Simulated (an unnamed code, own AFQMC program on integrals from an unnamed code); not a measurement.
# C2H3O+ (singlet): AFQMC on the coupled-cluster ladder, def2-TZVP

Aim: compute C2H3O+ (singlet) with auxiliary-field quantum Monte Carlo on the same integrals as coupled cluster, and set the energies side by side.

Computed with the unnamed code, Gaussian basis, and an in-house AFQMC program on its integrals; all values are calculated. Level: def2-TZVP, frozen cores.

The runs, in order: PBE (unrestricted); r2SCAN (unrestricted); CCSD(T) on RHF; PBE0 (unrestricted); B3LYP (unrestricted); wB97M-V (unrestricted); B2PLYP (unrestricted); CCSDT(Q) on RHF; CCSD(T) on RHF; CCSD(T) on RHF; Phaseless AFQMC, CISD trial on RHF; UHF.

## Step 1: The geometry

The geometry is a PBE0/def2-SVP stationary point (not a proven minimum).

6 atoms, charge 1, spin multiplicity 1.

Atoms are counted from 1 here; the program's logs count them from 0.

Bond lengths: C1–C2 1.420 Å, C1–H4 1.107 Å, C1–H5 1.107 Å, C1–H6 1.107 Å, C2–O3 1.116 Å. Angles: C2–C1–H4 108.5°, C2–C1–H5 108.5°, C2–C1–H6 108.5°, H4–C1–H5 110.5°, H4–C1–H6 110.5°, H5–C1–H6 110.5°, C1–C2–O3 180.0°.

Geometry (Å):

```
C    -0.3208    0.3075   -0.1921
C     0.6200   -0.5949    0.3714
O     1.3595   -1.3033    0.8141
H    -0.0734    0.4493   -1.2613
H    -1.3324   -0.1276   -0.0836
H    -0.2530    1.2690    0.3514
```

## Step 2: PBE (unrestricted)

in.yaml

```yaml
crystal:
  periodic: [false, false, false]
  atoms:
    - {symbol: C, position_ang: [-0.320762, 0.307470, -0.192060]}
    - {symbol: C, position_ang: [0.620050, -0.594882, 0.371445]}
    - {symbol: O, position_ang: [1.359543, -1.303331, 0.814087]}
    - {symbol: H, position_ang: [-0.073368, 0.449326, -1.261266]}
    - {symbol: H, position_ang: [-1.332431, -0.127595, -0.083639]}
    - {symbol: H, position_ang: [-0.253032, 1.269012, 0.351432]}
basis:
  gaussian: {orbitals: def2-TZVP}
total_charge: 1
magnetization: {spin_polarized: true, initial_magnetization: 0}
hamiltonian: {xc: {name: PBE}}
output: {orbitals: {seedname: orbitals}}
```

Launch:

```
$ dft run in.yaml --threads 1 --pin off --events-out ev --progress --plain --max-ram 5632MiB --backend cpu
```

What it wrote:

```text
Functional definition: PBE
  name "PBE"
  cite "Perdew, Burke & Ernzerhof, Phys. Rev. Lett. 77, 3865 (1996) doi:10.1103/PhysRevLett.77.3865"
  parent pbe
  parameter kappa = 0.804
  parameter beta = 0.06672455060314922
  exchange = pbe_x(kappa = kappa, mu = beta*pi^2/3)
  correlation = pbe_c(beta = beta)
643 factors; their error is unknown
mean field evaluation 1: about -4145.5329 eV, gradient 6.0e1 eV
mean field evaluation 2: about -4118.8798 eV, gradient 9.8e1 eV
mean field evaluation 4: about -4157.9427 eV, gradient 6.2e0 eV
mean field evaluation 8: about -4158.0900 eV, gradient 2.6e-1 eV
mean field evaluation 16: about -4158.0902 eV, gradient 3.3e-5 eV
mean field -4158.09022065 eV, -152.8069971540 hartree, gradient 3.3e-5 eV, S^2 0.000000; 0 other end points of the search recorded, 0 dependent functions left out
reference -4158.09024781 eV, -152.8069981524 hartree; 11, 11 occupied and 100, 100 virtual orbitals, 643 factors
Total energy: -4158.09024781 eV, -152.8069981524 hartree
```

Wall time 1.5 s (1 thread of AMD EPYC 7R13 (Zen 3), shared host); peak memory 0.73 GiB.

From the report: ⟨S²⟩ of the determinant 0.000 (pure singlet: 0.00).

## Step 3: r2SCAN (unrestricted)

in.yaml: that of step 2 with these lines changed.

```diff
@@ -13,3 +13,2 @@
 magnetization: {spin_polarized: true, initial_magnetization: 0}
-hamiltonian: {xc: {name: PBE}}
-output: {orbitals: {seedname: orbitals}}
+hamiltonian: {xc: {name: r2SCAN}}
```

The command is unchanged.

What it wrote:

```text
Functional definition: r2SCAN
  name "r2SCAN"
  cite "Furness, Kaplan, Ning, Perdew & Sun, J. Phys. Chem. Lett. 11, 8208 (2020) doi:10.1021/acs.jpclett.0c02405"
  cite "Furness, Kaplan, Ning, Perdew & Sun, J. Phys. Chem. Lett. 11, 9248 (2020) doi:10.1021/acs.jpclett.0c03077"
  parent r2scan
  parameter k0 = 0.174
  parameter k1 = 0.065
  parameter a1 = 4.9479
  exchange = r2scan_x(k0 = k0, k1 = k1, a1 = a1)
  correlation = r2scan_c
643 factors; their error is unknown
mean field evaluation 1: about -4150.2562 eV, gradient 5.5e1 eV
mean field evaluation 2: about -4131.9495 eV, gradient 8.6e1 eV
mean field evaluation 4: about -4160.6020 eV, gradient 4.1e0 eV
mean field evaluation 8: about -4160.6623 eV, gradient 2.8e-1 eV
mean field -4160.66253128 eV, -152.9015278262 hartree, gradient 5.7e-5 eV, S^2 0.000000; 0 other end points of the search recorded, 0 dependent functions left out
reference -4160.66254003 eV, -152.9015281479 hartree; 11, 11 occupied and 100, 100 virtual orbitals, 643 factors
Total energy: -4160.66254003 eV, -152.9015281479 hartree
```

Run time: 2.6 s. Hardware: 1 thread of AMD EPYC 7R13 (Zen 3), shared host; peak memory 0.73 GiB.

From the report: ⟨S²⟩ of the determinant 0.000 (pure singlet: 0.00).

## Step 4: CCSD(T) on RHF

in.yaml: that of step 3 with these lines changed.

```diff
@@ -12,3 +12,3 @@
 total_charge: 1
-magnetization: {spin_polarized: true, initial_magnetization: 0}
-hamiltonian: {xc: {name: r2SCAN}}
+magnetization: {spin_polarized: false}
+correlation: {method: ccsd_t, electrons: outside_noble_gas, hamiltonian_folder: ham}
```

Launch:

```
$ dft run in.yaml --threads 1 --pin off --events-out ev --progress --plain --max-ram 16896MiB --backend cuda --devices 0, --max-vram 18GiB
```

What it wrote, shortened:

```text
Functional definition: HF
  name "HF"
  cite "Fock, Z. Phys. 61, 126 (1930) doi:10.1007/BF01340294"
  parent pbe
[...]
748 factors; integrals over basis functions are off by at most 1.2e-3 eV
[...]
mean field -4139.43900135 eV, -152.1215774869 hartree, gradient 2.8e-6 eV, S^2 0.000000; 0 other end points of the search recorded, 0 dependent functions left out
3 core orbitals not correlated: weight in the atoms' cores, before any rotation towards them, 1.000 or more for the frozen orbitals, at most 0.000 for the correlated occupied ones
reference -4139.43900135 eV, -152.1215774869 hartree; 8, 8 occupied and 100, 100 virtual orbitals, 748 factors
second order -14.25508936 eV of doubles, -0.00000000 eV of singles
cycle   1  -14.05428169 eV  change    2.0e-1 eV  update   1.1e-1
[...]
cycle   9  -14.59945755 eV  change   -3.5e-7 eV  update   6.8e-6
perturbative correction -0.64776404 eV, -0.0238048895 hartree
Total energy: -4154.68622294 eV, -152.6819025456 hartree
```

It took 4.3 s on 1 × NVIDIA H100 80GB HBM3 with 1 thread of AMD EPYC 7R13 (Zen 3), shared host; peak host memory 0.81 GiB.

From the report: correlation -15.2472 eV; T1 0.016; largest double amplitude 0.06.

This run also writes the integrals to the folder ham.

## Step 5: PBE0 (unrestricted)

in.yaml: that of step 4 with these lines changed.

```diff
@@ -12,3 +12,4 @@
 total_charge: 1
-magnetization: {spin_polarized: false}
-correlation: {method: ccsd_t, electrons: outside_noble_gas, hamiltonian_folder: ham}
+magnetization: {spin_polarized: true, initial_magnetization: 0}
+hamiltonian: {xc: {name: PBE0}}
+output: {orbitals: {seedname: orbitals}}
```

Launch:

```
$ dft run in.yaml --threads 1 --pin off --events-out ev --progress --plain --max-ram 5632MiB --backend cpu
```

What it wrote:

```text
Functional definition: PBE0
  name "PBE0"
  cite "Adamo & Barone, J. Chem. Phys. 110, 6158 (1999) doi:10.1063/1.478522"
  cite "Perdew, Burke & Ernzerhof, Phys. Rev. Lett. 77, 3865 (1996) doi:10.1103/PhysRevLett.77.3865"
  parent pbe
  parameter a = 0.25
  parameter kappa = 0.804
  parameter beta = 0.06672455060314922
  exchange = (1 - a)*pbe_x(kappa = kappa, mu = beta*pi^2/3) + a*exact_x
  correlation = pbe_c(beta = beta)
643 factors; their error is unknown
mean field evaluation 1: about -4149.6006 eV, gradient 5.0e1 eV
mean field evaluation 2: about -4139.3438 eV, gradient 7.3e1 eV
mean field evaluation 4: about -4158.1033 eV, gradient 2.4e0 eV
mean field evaluation 8: about -4158.1258 eV, gradient 2.7e-2 eV
mean field evaluation 16: about -4158.1309 eV, gradient 2.3e-5 eV
mean field -4158.13086711 eV, -152.8084908839 hartree, gradient 2.3e-5 eV, S^2 0.000000; 0 other end points of the search recorded, 0 dependent functions left out
reference -4158.13088720 eV, -152.8084916224 hartree; 11, 11 occupied and 100, 100 virtual orbitals, 643 factors
Total energy: -4158.13088720 eV, -152.8084916224 hartree
```

Wall time 1.7 s (1 thread of AMD EPYC 7R13 (Zen 3), shared host); peak memory 0.73 GiB.

From the report: ⟨S²⟩ of the determinant 0.000 (pure singlet: 0.00).

## Step 6: B3LYP (unrestricted)

in.yaml: that of step 5 with these lines changed.

```diff
@@ -13,3 +13,2 @@
 magnetization: {spin_polarized: true, initial_magnetization: 0}
-hamiltonian: {xc: {name: PBE0}}
-output: {orbitals: {seedname: orbitals}}
+hamiltonian: {xc: {name: B3LYP}}
```

Same command.

What it wrote:

```text
Functional definition: B3LYP
  name "B3LYP"
  cite "Stephens, Devlin, Chabalowski & Frisch, J. Phys. Chem. 98, 11623 (1994) doi:10.1021/j100096a001"
  cite "Becke, Phys. Rev. A 38, 3098 (1988) doi:10.1103/PhysRevA.38.3098"
  cite "Lee, Yang & Parr, Phys. Rev. B 37, 785 (1988) doi:10.1103/PhysRevB.37.785"
  cite "Vosko, Wilk & Nusair, Can. J. Phys. 58, 1200 (1980) doi:10.1139/p80-159"
  parameter a0 = 0.2
  parameter ax = 0.72
  parameter ac = 0.81
  exchange = (1 - a0 - ax)*slater_x + ax*b88_x + a0*exact_x
  correlation = (1 - ac)*vwn_rpa_c + ac*lyp_c
643 factors; their error is unknown
mean field evaluation 1: about -4152.8511 eV, gradient 5.5e1 eV
mean field evaluation 2: about -4138.0956 eV, gradient 8.2e1 eV
mean field evaluation 4: about -4162.9822 eV, gradient 3.2e0 eV
mean field evaluation 8: about -4163.0234 eV, gradient 2.5e-1 eV
mean field -4163.02357867 eV, -152.9882947175 hartree, gradient 2.2e-5 eV, S^2 0.000000; 0 other end points of the search recorded, 0 dependent functions left out
reference -4163.02376061 eV, -152.9883014034 hartree; 11, 11 occupied and 100, 100 virtual orbitals, 643 factors
Total energy: -4163.02376061 eV, -152.9883014034 hartree
```

Run time: 1.8 s. Hardware: 1 thread of AMD EPYC 7R13 (Zen 3), shared host; peak memory 0.73 GiB.

From the report: ⟨S²⟩ of the determinant 0.000 (pure singlet: 0.00).

## Step 7: wB97M-V (unrestricted)

in.yaml: that of step 6 with these lines changed.

```diff
@@ -13,2 +13,3 @@
 magnetization: {spin_polarized: true, initial_magnetization: 0}
-hamiltonian: {xc: {name: B3LYP}}
+hamiltonian: {xc: {name: wB97M-V}}
+output: {orbitals: {seedname: orbitals}}
```

Same command.

What it wrote, shortened:

```text
Functional definition: wB97M-V
  name "wB97M-V"
  cite "Mardirossian & Head-Gordon, J. Chem. Phys. 144, 214110 (2016) doi:10.1063/1.4952647"
  cite "Becke, J. Chem. Phys. 107, 8554 (1997) doi:10.1063/1.475007"
  cite "Vydrov & Van Voorhis, J. Chem. Phys. 133, 244103 (2010) doi:10.1063/1.3521275"
  # Of w^i u^j: cxij and so on, Table III.
[...]
  gx(w, u) = 1 - cx + cx01*u + cx10*w
  gss(w, u) = css00 + css04*u^4 + css10*w + css20*w^2 + css43*w^4*u^3
  gos(w, u) = cos00 + cos10*w + (cos20 + cos21*u)*w^2 + (cos60 + cos61*u)*w^6
[...]
      + integral(e_c_pw_mod_opposite_spin*gos(b97_w_opposite, b97_u_opposite)) + vv10(b, c)
643 factors; their error is unknown
168 factors; integrals over basis functions are off by at most 8.8e-6 eV
[...]
mean field -4161.41180447 eV, -152.9290631082 hartree, gradient 2.4e-5 eV, S^2 0.000000; 0 other end points of the search recorded, 0 dependent functions left out
reference -4161.41183651 eV, -152.9290642857 hartree; 11, 11 occupied and 100, 100 virtual orbitals, 643 factors
Total energy: -4161.41183651 eV, -152.9290642857 hartree
```

Wall time 4.7 s (1 thread of AMD EPYC 7R13 (Zen 3), shared host); peak memory 0.73 GiB.

From the report: ⟨S²⟩ of the determinant 0.000 (pure singlet: 0.00).

## Step 8: B2PLYP (unrestricted)

in.yaml: that of step 7 with these lines changed.

```diff
@@ -13,3 +13,3 @@
 magnetization: {spin_polarized: true, initial_magnetization: 0}
-hamiltonian: {xc: {name: wB97M-V}}
-output: {orbitals: {seedname: orbitals}}
+hamiltonian: {xc: {name: B2PLYP}}
+correlation: {electrons: outside_noble_gas}
```

Same command.

What it wrote, shortened:

```text
Functional definition: B2PLYP
  name "B2PLYP"
  cite "Grimme, J. Chem. Phys. 124, 034108 (2006) doi:10.1063/1.2148954"
  cite "Becke, Phys. Rev. A 38, 3098 (1988) doi:10.1103/PhysRevA.38.3098"
  cite "Lee, Yang & Parr, Phys. Rev. B 37, 785 (1988) doi:10.1103/PhysRevB.37.785"
[...]
748 factors; integrals over basis functions are off by at most 1.2e-3 eV
[...]
mean field -4155.04847607 eV, -152.6952151026 hartree, gradient 6.6e-6 eV, S^2 0.000000; 0 other end points of the search recorded, 0 dependent functions left out
3 core orbitals not correlated: weight in the atoms' cores, before any rotation towards them, 1.000 or more for the frozen orbitals, at most 0.000 for the correlated occupied ones
reference -4155.04859114 eV, -152.6952193315 hartree; 8, 8 occupied and 100, 100 virtual orbitals, 748 factors
second order -17.53294429 eV of doubles, -0.00000000 eV of singles
Total energy: -4159.78248610 eV, -152.8691867624 hartree
```

Wall time 2.4 s (1 thread of AMD EPYC 7R13 (Zen 3), shared host); peak memory 0.73 GiB.

From the report: ⟨S²⟩ of the determinant 0.000 (pure singlet: 0.00).

(Part 1 of 2 ends here.)
